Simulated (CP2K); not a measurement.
# C2H3F (SMILES C=CF): r2SCAN/def2-TZVP

Aim: the vertical singlet–triplet gap of C2H3F at r2SCAN/def2-TZVP, from 2 runs. 

The results are computed with CP2K 2026.2.

2 further runs of the same task are left out: 2 set aside as unsound or not needed.

**Experimental background.**

NIST CCCBDB quotes, for the gas: dipole moment 1.43 D.

The results are compared with them further down.

## Step 1: The molecule

The species is C2H3F (6 atoms), meant as a singlet with charge 0. SMILES: `C=CF`. Geometry: relaxed at PBE0-D4/def2-TZVP.

Bond lengths: C1–C2 1.316 Å, C2–F3 1.336 Å, C1–H4 1.082 Å, C1–H5 1.081 Å, C2–H6 1.084 Å. Angles: C1–C2–F3 122.3°, C1–C2–H6 125.7°, F3–C2–H6 112.0°, C2–C1–H4 121.6°, C2–C1–H5 119.2°, H4–C1–H5 119.2°.

## Step 2: The energy at r2SCAN/def2-TZVP

Input file qs.inp:

```
&GLOBAL
    PROJECT_NAME qs
    RUN_TYPE ENERGY
    PRINT_LEVEL MEDIUM
&END GLOBAL
&FORCE_EVAL
    METHOD Quickstep
    &DFT
        BASIS_SET_FILE_NAME ./def2_tzvp.basis
        POTENTIAL_FILE_NAME POTENTIAL
        CHARGE 0
        MULTIPLICITY 1
        ! Quickstep
        &QS
            METHOD GAPW
            EPS_DEFAULT 1.0E-10
        &END QS
        &MGRID
            CUTOFF 280
            REL_CUTOFF 50
            NGRIDS 4
        &END MGRID
        ! isolated system
        &POISSON
            PERIODIC NONE
            POISSON_SOLVER MULTIPOLE
        &END POISSON
        &SCF
            SCF_GUESS ATOMIC
            EPS_SCF 1.0E-07
            MAX_SCF 150
            ADDED_MOS 5
            &DIAGONALIZATION
                ALGORITHM STANDARD
            &END DIAGONALIZATION
            &MIXING
                METHOD DIRECT_P_MIXING
                ALPHA 0.4
            &END MIXING
        &END SCF
        &XC
            &XC_FUNCTIONAL
                &MGGA_X_R2SCAN
                &END MGGA_X_R2SCAN
                &MGGA_C_R2SCAN
                &END MGGA_C_R2SCAN
            &END XC_FUNCTIONAL
        &END XC
        &PRINT
            &MOMENTS
                PERIODIC F
                REFERENCE COM
                MAX_MOMENT 1
            &END MOMENTS
            &MO ON
                ENERGIES T
                OCCUPATION_NUMBERS T
                NDIGITS 6
                &EACH
                    QS_SCF 0
                &END EACH
                ADD_LAST NUMERIC
            &END MO
            &LOWDIN ON
            &END LOWDIN
            &HIRSHFELD OFF
            &END HIRSHFELD
        &END PRINT
    &END DFT
    &SUBSYS
        &CELL
            ABC [angstrom] 9.1 9.2 8.6
            PERIODIC NONE
        &END CELL
        &COORD
            C      4.012700     4.745550     3.867750
            C      5.038900     4.652850     4.687150
            F      5.515100     3.476750     5.106050
            H      3.505000     3.865850     3.493950
            H      3.668700     5.723250     3.560850
            H      5.595000     5.486550     5.101250
        &END COORD
        &KIND C
            BASIS_SET def2-TZVP
            POTENTIAL ALL
            LEBEDEV_GRID 194
            RADIAL_GRID 100
        &END KIND
        &KIND F
            BASIS_SET def2-TZVP
            POTENTIAL ALL
            LEBEDEV_GRID 194
            RADIAL_GRID 100
        &END KIND
        &KIND H
            BASIS_SET def2-TZVP
            POTENTIAL ALL
            LEBEDEV_GRID 194
            RADIAL_GRID 100
        &END KIND
    &END SUBSYS
&END FORCE_EVAL
```

Run with:

```console
$ OMP_NUM_THREADS=1 cp2k.psmp qs.inp > qs.out
```

The program printed:

```text
CP2K| version string:                                       CP2K version 2026.2
[...]
 GLOBAL| Method name                                                        CP2K
[...]
 GLOBAL| Run type                                                         ENERGY
[...]
 DFT| Spin restricted Kohn-Sham (RKS) calculation                            RKS
 DFT| Multiplicity                                                             1
[...]
 DFT| Charge                                                                   0
[...]
 FUNCTIONAL| MGGA_X_R2SCAN:
[...]
 FUNCTIONAL| MGGA_C_R2SCAN:
[...]
 QS| Method:                                                                GAPW
[...]
 QS| Density cutoff [a.u.]:                                                140.0
[...]
 QS| Relative density cutoff [a.u.]:                                        25.0
[...]
                             - Atoms:                                          6
[...]
                             - Spherical basis functions:                    111
[...]
 Number of electrons:                                                         24
[...]
     1 P_Mix/Diag. 0.40E+00    4.4     0.30738721      -178.1501015064 -1.78E+02
[...]
    30 DIIS/Diag.  0.21E-06    4.7     0.00000006      -177.8078827030 -1.62E-12
  *** SCF run converged in    30 steps ***
[...]
  Overlap energy of the core charge distribution:               0.00000984800032
  Self energy of the core charge distribution:               -167.02030479950878
  Core Hamiltonian energy:                                    -17.79220990000875
  Hartree energy:                                              46.63063717428007
  Exchange-correlation energy:                                 -8.47744289476961
[...]
                     Mulliken Population Analysis
 #  Atom  Element  Kind  Atomic population                           Net charge
       1     C        1          6.305605                             -0.305605
       2     C        1          5.873163                              0.126837
       3     F        2          9.198912                             -0.198912
       4     H        3          0.863155                              0.136845
       5     H        3          0.868345                              0.131655
       6     H        3          0.890820                              0.109180
 # Total charge                             24.000000                  0.000000
[...]
  Dipole moment [Debye]
    X= -0.3631886E+00 Y=  0.1174079E+01 Z= -0.3291487E+00  Total=      1.2722836
 ENERGY| Total FORCE_EVAL ( QS ) energy [hartree]           -177.807882702973927
[...]
```

Wall time 2.1 min (1 thread of AMD EPYC 7R43 (Zen 3), shared host); peak memory 0.53 GiB.

## Step 3: The triplet, same level

Input file gas.inp:

```
&GLOBAL
    PROJECT gas
    RUN_TYPE ENERGY
    PRINT_LEVEL MEDIUM
&END GLOBAL
&FORCE_EVAL
    METHOD QS
    &DFT
        BASIS_SET_FILE_NAME ./def2_tzvp.basis
        POTENTIAL_FILE_NAME POTENTIAL
        CHARGE 0
        MULTIPLICITY 3
        LSD T
        &QS
            METHOD GAPW
            EPS_DEFAULT 1.0E-10
        &END QS
        &MGRID
            CUTOFF 280
            REL_CUTOFF 50
            NGRIDS 4
        &END MGRID
        &POISSON
            PERIODIC NONE
            POISSON_SOLVER MULTIPOLE
        &END POISSON
        &SCF
            SCF_GUESS ATOMIC
            EPS_SCF 1.0E-06
            MAX_SCF 40
            &OT ON
                MINIMIZER DIIS
                PRECONDITIONER FULL_ALL
            &END OT
            &OUTER_SCF
                EPS_SCF 1.0E-06
                MAX_SCF 5
            &END OUTER_SCF
        &END SCF
        &XC
            &XC_FUNCTIONAL
                &MGGA_X_R2SCAN
                &END MGGA_X_R2SCAN
                &MGGA_C_R2SCAN
                &END MGGA_C_R2SCAN
            &END XC_FUNCTIONAL
        &END XC
        &PRINT
            &MOMENTS
                PERIODIC F
                REFERENCE COM
                MAX_MOMENT 1
            &END MOMENTS
            &MO_CUBES
                NLUMO 3
                NHOMO -1
                WRITE_CUBE F
            &END MO_CUBES
            &LOWDIN ON
            &END LOWDIN
            &HIRSHFELD OFF
            &END HIRSHFELD
        &END PRINT
    &END DFT
    &SUBSYS
        &CELL
            ABC [angstrom] 9.1 9.2 8.6
            PERIODIC NONE
        &END CELL
        &COORD
            C     -0.536200     0.076400    -0.442800
            C      0.490000    -0.016300     0.376600
            F      0.966200    -1.192400     0.795500
            H     -1.043900    -0.803300    -0.816600
            H     -0.880200     1.054100    -0.749700
            H      1.046100     0.817400     0.790700
        &END COORD
        &TOPOLOGY
            &CENTER_COORDINATES
            &END CENTER_COORDINATES
        &END TOPOLOGY
        &KIND C
            BASIS_SET def2-TZVP
            POTENTIAL ALL
            LEBEDEV_GRID 194
            RADIAL_GRID 100
        &END KIND
        &KIND F
            BASIS_SET def2-TZVP
            POTENTIAL ALL
            LEBEDEV_GRID 194
            RADIAL_GRID 100
        &END KIND
        &KIND H
            BASIS_SET def2-TZVP
            POTENTIAL ALL
            LEBEDEV_GRID 194
            RADIAL_GRID 100
        &END KIND
    &END SUBSYS
&END FORCE_EVAL
```

Run with:

```console
$ OMP_NUM_THREADS=1 cp2k.psmp -i gas.inp > gas.out 2>&1
```

The program printed (excerpt; [...] marks lines left out):

```text
CP2K| version string:                                       CP2K version 2026.2
[...]
 GLOBAL| Method name                                                        CP2K
[...]
 GLOBAL| Run type                                                         ENERGY
[...]
 DFT| Spin unrestricted (spin-polarized) Kohn-Sham calculation               UKS
 DFT| Multiplicity                                                             3
[...]
 DFT| Charge                                                                   0
[...]
 FUNCTIONAL| MGGA_X_R2SCAN:
[...]
 FUNCTIONAL| MGGA_C_R2SCAN:
[...]
 QS| Method:                                                                GAPW
[...]
 QS| Density cutoff [a.u.]:                                                140.0
[...]
 QS| Relative density cutoff [a.u.]:                                        25.0
[...]
                             - Atoms:                                          6
[...]
                             - Spherical basis functions:                    111
[...]
 Number of electrons:                                                         13
[...]
     1 OT DIIS     0.15E+00    8.0     0.09776162      -172.1762520708 -1.72E+02
[...]
     6 OT DIIS     0.15E+00    6.0     0.00000057      -177.6486042655 -2.99E-09
  *** SCF run converged in     6 steps ***
[...]
  Overlap energy of the core charge distribution:               0.00000984800032
  Self energy of the core charge distribution:               -167.02030479950878
  Core Hamiltonian energy:                                    -17.48181005121857
  Hartree energy:                                              46.49963443578804
  Exchange-correlation energy:                                 -8.54636905409585
[...]
                     Mulliken Population Analysis
 #  Atom  Element  Kind  Atomic population (alpha,beta) Net charge  Spin moment
       1     C        1         3.732584     2.574888    -0.307472     1.157696
       2     C        1         3.437679     2.491190     0.071131     0.946489
       3     F        2         4.641077     4.534977    -0.176054     0.106100
       4     H        3         0.390967     0.456861     0.152172    -0.065894
       5     H        3         0.395605     0.460022     0.144372    -0.064417
[...]
 HOMO - LUMO gap [eV] :    4.387579
 ENERGY| Total FORCE_EVAL ( QS ) energy [hartree]           -177.648604265540683
[...]
```

It took 5.1 min on 1 thread of AMD EPYC 7R43 (Zen 3), shared host; peak memory 0.67 GiB.

## Step 4: Results

At r2SCAN/def2-TZVP:

| quantity | value |
| --- | --- |
| singlet: total energy | -177.80788 Eh |
| singlet: dipole moment | 1.27 D |
| singlet: HOMO energy | -6.71 eV |
| singlet: LUMO energy | -0.51 eV |
| singlet: HOMO–LUMO gap | 6.20 eV |
| triplet: total energy | -177.64860 Eh |
| triplet: dipole moment | 1.26 D |
| triplet: HOMO energy (highest over α and β) | -2.32 eV |
| triplet: ⟨S²⟩ | 2.012 |
| vertical energy of the triplet above the singlet | 4.334 eV |

**Reading.** At this shape the triplet lies 4.33 eV (100 kcal/mol) above the singlet. At r2SCAN/def2-TZVP: The measured dipole moment is 1.43 D (NIST CCCBDB); the computed value is 0.16 D (11 %) too low.
